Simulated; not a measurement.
According to r²SCAN+D4 in a plane-wave PAW code, Pt in the fcc (Cu type) structure (Fm-3m) relaxes to a = 3.929 Å. Pt has 12 nearest neighbours from 2.78 Å (cuboctahedral).

Electronic character: metallic (no gap).

Measured, for comparison: a (Å) 3.913 [static lattice; 0 K; as given in Daniel Mejia-Rodriguez, S. B. Trickey, Physical review. B. (2018), arXiv:1807.09216] against 3.929. The calculation is for a static lattice.

Symmetry was held in the r²SCAN+D4 relaxation. The run is not spin-polarised. The pairwise dispersion correction was not fitted to metals. Spin–orbit coupling is left out wherever it is not named.

Potentials: the earlier of the program's two PAW sets. The files were generated under PBE; for other functionals the program regenerates the frozen cores, and for LDA and PBEsol the local potential too.
